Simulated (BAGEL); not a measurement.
**A workflow on C3H4 (cyclopropene)**

We compute a single-point energy (HF/cc-pVDZ), then a single-point energy (CASPT2(2,2)/cc-pVDZ) of C3H4 (cyclopropene). 

The results are computed with BAGEL 1.2.2.

4 further runs of the same task are left out: 2 that didn't finish, 2 set aside as unsound or not needed.

**What was measured.**

From NIST CCCBDB, for the gas: dipole moment 0.45 D.

The runs below are set against these values where they give the same quantity.

### 1 The molecule

C3H4: 7 atoms, total charge 0, spin state singlet. As SMILES, `C1=CC1`. The shape is that of a PBE0-D4/def2-TZVP optimisation.

Bond lengths: C1–C2 1.287 Å, C1–C3 1.498 Å, C2–C3 1.498 Å, C1–H4 1.076 Å, C2–H5 1.076 Å, C3–H6 1.091 Å, C3–H7 1.091 Å. Some angles: C1–C2–C3 64.6°, C2–C1–C3 64.6°, C1–C3–C2 50.9°, C1–C2–H5 149.8°, C3–C2–H5 145.6°, C2–C1–H4 149.8°, C3–C1–H4 145.6°, C1–C3–H6 119.6°, C1–C3–H7 119.6°, C2–C3–H6 119.6°.

### 2 The energy at HF/cc-pVDZ (density fitting with cc-pv5z-jkfit) (run 1)

The input, input.json:

```json
{ "bagel" : [

{
  "title" : "molecule",
  "basis" : "cc-pvdz.json",
  "df_basis" : "cc-pv5z-jkfit",
  "geometry" : [
    { "atom" : "C", "xyz" : [ -1.42124412, -0.46965363, -0.71180314 ] },
    { "atom" : "C", "xyz" : [  0.40623443,  1.05529866, -1.21180577 ] },
    { "atom" : "C", "xyz" : [  0.64458558, -0.37191700,  1.22159456 ] },
    { "atom" : "H", "xyz" : [ -3.20325586, -1.30678341, -1.22280398 ] },
    { "atom" : "H", "xyz" : [  1.26736372,  2.42376273, -2.44600480 ] },
    { "atom" : "H", "xyz" : [  0.32208492,  0.60097070,  3.00946444 ] },
    { "atom" : "H", "xyz" : [  1.98423133, -1.93167804,  1.36133980 ] }
  ]
},
{ "title" : "hf" },
{ "title" : "print", "file" : "orbitals.molden", "orbitals" : true }

]}
```

The basis set cc-pVDZ is read from a file made from the Basis Set Exchange's data (not shown).

Command:

```sh
$ BAGEL_NUM_THREADS=1 BAGEL input.json > input.out
```

Standard output:

```text
* using 1 threads per process

  ===============================================================
  ===============================================================

  *** Geometry ***

  { "atom" : "C", "xyz" : [     -1.421244,     -0.469654,     -0.711803 ] },
  { "atom" : "C", "xyz" : [      0.406234,      1.055299,     -1.211806 ] },
  { "atom" : "C", "xyz" : [      0.644586,     -0.371917,      1.221595 ] },
  { "atom" : "H", "xyz" : [     -3.203256,     -1.306783,     -1.222804 ] },
  { "atom" : "H", "xyz" : [      1.267364,      2.423763,     -2.446005 ] },
  { "atom" : "H", "xyz" : [      0.322085,      0.600971,      3.009464 ] },
  { "atom" : "H", "xyz" : [      1.984231,     -1.931678,      1.361340 ] },

  Number of auxiliary basis functions:      770

  Since a DF basis is specified, we compute 2- and 3-index integrals:
    o Being stored without compression. Storage requirement is 0.024 GB

  Number of basis functions:       62
  Number of electrons      :       22

    * METHOD: MOLECULE                             0.51

  *** RHF ***

  === Nuclear Repulsion ===
    64.1124937340

      * DIIS with orbital gradients will be used.

  === RHF iteration (cc-pvdz.json) ===
      0       -115.73992351          0.01725750           0.04
      1       -115.82021566          0.00769226           0.04
      2       -115.83213158          0.00167923           0.04
      3       -115.83298482          0.00021101           0.04
      4       -115.83299539          0.00005809           0.04
      5       -115.83299668          0.00001557           0.04
      6       -115.83299678          0.00000306           0.04
      7       -115.83299679          0.00000083           0.05
      8       -115.83299679          0.00000010           0.04
      9       -115.83299679          0.00000004           0.04
     10       -115.83299679          0.00000001           0.04
    * SCF iteration converged.

    * Permanent dipole moment:
           (    0.094249,    -0.054382,     0.178613) a.u.

    * METHOD: HF                                   0.54

    * METHOD: PRINT                                0.01

  ===============================================================
```

Wall time 1.3 s (1 thread of Arm Neoverse V2, shared host).

### 3 A single-point energy at CASPT2(2,2)/cc-pVDZ (density fitting with cc-pv5z-jkfit, micro iterations 20) (run 2)

input.json: that of step 2 with these lines changed.

```diff
@@ -17,3 +17,5 @@
 { "title" : "hf" },
-{ "title" : "print", "file" : "orbitals.molden", "orbitals" : true }
+{ "title" : "casscf", "nstate" : 1, "nact" : 2, "nclosed" : 10, "active" : [11, 12], "maxiter" : 200, "natocc" : true, "maxiter_micro" : 20 },
+{ "title" : "print", "file" : "orbitals.molden", "orbitals" : true },
+{ "title" : "smith", "method" : "caspt2", "ms" : true, "xms" : false, "sssr" : true, "shift" : 0.1, "ncore" : 3 }
```

The basis set cc-pVDZ is read from a file made from the Basis Set Exchange's data (not shown).

Command:

```sh
$ BAGEL_NUM_THREADS=1 BAGEL input.json > input.out
```

Standard output:

```text
* using 1 threads per process

  ===============================================================
  ===============================================================

  *** Geometry ***

  { "atom" : "C", "xyz" : [     -1.421244,     -0.469654,     -0.711803 ] },
  { "atom" : "C", "xyz" : [      0.406234,      1.055299,     -1.211806 ] },
  { "atom" : "C", "xyz" : [      0.644586,     -0.371917,      1.221595 ] },
  { "atom" : "H", "xyz" : [     -3.203256,     -1.306783,     -1.222804 ] },
  { "atom" : "H", "xyz" : [      1.267364,      2.423763,     -2.446005 ] },
  { "atom" : "H", "xyz" : [      0.322085,      0.600971,      3.009464 ] },
  { "atom" : "H", "xyz" : [      1.984231,     -1.931678,      1.361340 ] },

  Number of auxiliary basis functions:      770

  Since a DF basis is specified, we compute 2- and 3-index integrals:
    o Being stored without compression. Storage requirement is 0.024 GB

  Number of basis functions:       62
  Number of electrons      :       22

    * METHOD: MOLECULE                             0.51

  *** RHF ***

  === Nuclear Repulsion ===
    64.1124937340

      * DIIS with orbital gradients will be used.

  === RHF iteration (cc-pvdz.json) ===
      0       -115.73992351          0.01725750           0.04
      1       -115.82021566          0.00769226           0.04
      2       -115.83213158          0.00167923           0.04
      3       -115.83298482          0.00021101           0.04
      4       -115.83299539          0.00005809           0.04
      5       -115.83299668          0.00001557           0.04
      6       -115.83299678          0.00000306           0.04
      7       -115.83299679          0.00000083           0.04
      8       -115.83299679          0.00000010           0.05
      9       -115.83299679          0.00000004           0.04
     10       -115.83299679          0.00000001           0.04
    * SCF iteration converged.

    * Permanent dipole moment:
           (    0.094249,    -0.054382,     0.178613) a.u.

    * METHOD: HF                                   0.53

  ---------------------------
      CASSCF calculation
  ---------------------------

    ==== Active orbitals : =====
         Orbital 11
         Orbital 12
    ============================

    * nstate   :      1
    * nclosed  :     10
    * nact     :      2
    * nvirt    :     50
  === CASSCF iteration (cc-pvdz.json) ===

    * Using the second-order algorithm

      0  0      -115.84356528     2.09e-03      0.04

      1  0      -115.85778484     1.17e-03      0.22

      2  0      -115.85953555     3.57e-04      0.22

      3  0      -115.85958962     5.50e-05      0.21

      4  0      -115.85959057     7.11e-06      0.22

      5  0      -115.85959059     8.90e-07      0.22

      6  0      -115.85959059     1.11e-07      0.22

      7  0      -115.85959059     1.39e-08      0.20

      8  0      -115.85959059     1.72e-09      0.20

    * Second-order optimization converged. *

     guess   0:   closed 1.                   open ..

  === FCI iteration ===

      0  0      -115.83219057     6.79e-02      0.00
      1  0      -115.85959059     1.63e-08      0.00
      2  0 *    -115.85959059     4.85e-16      0.00

     * ci vector, state   0, <S^2> = 0.0000
       2.     0.9802506734
       .2    -0.1977589877

    * METHOD: CASSCF                               1.83

    * METHOD: PRINT                                0.01

  === SMITH program ===

    * freezing 3 orbitals

    * Approximate memory requirement for SMITH calulation per MPI process:
      o Storage requirement for T-amplitude, lambda, and residual is 0.00 GB
      o Storage requirement for MO integrals is 0.00 GB
    * Calculating and saving rdm4f

    * Zeroth order energy : state  0       -0.6991608792

    * CASPT2 iteration is performed using redundant basis

      ---- iteration ----

        0    -0.36040244     0.00412071      0.02
        1    -0.36102649     0.00041732      0.02
        2    -0.36103413     0.00003957      0.02
        3    -0.36103422     0.00000592      0.02
        4    -0.36103423     0.00000087      0.02

      -------------------

    * CASPT2 energy : state  0     -116.2329982396
        w/o shift correction       -116.2206248138
        reference weight              0.8898901073

    * METHOD: SMITH                                0.21

  ===============================================================
```

Run time: 3.3 s. Hardware: 1 thread of Arm Neoverse V2, shared host.

### 4 Outcome

```
                                quantity          value
         run 1, HF/cc-pVDZ: total energy  -115.83300 Eh
        run 1, HF/cc-pVDZ: dipole moment         0.53 D
          run 1, HF/cc-pVDZ: HOMO energy       -9.69 eV
          run 1, HF/cc-pVDZ: LUMO energy        4.63 eV
        run 1, HF/cc-pVDZ: HOMO–LUMO gap       14.32 eV
run 2, CASPT2(2,2)/cc-pVDZ: total energy  -116.23300 Eh
```

What this shows: At HF/cc-pVDZ: Experiment gives 0.45 D for the dipole moment (NIST CCCBDB), so the computed value is 0.08 D (18 %) too high.
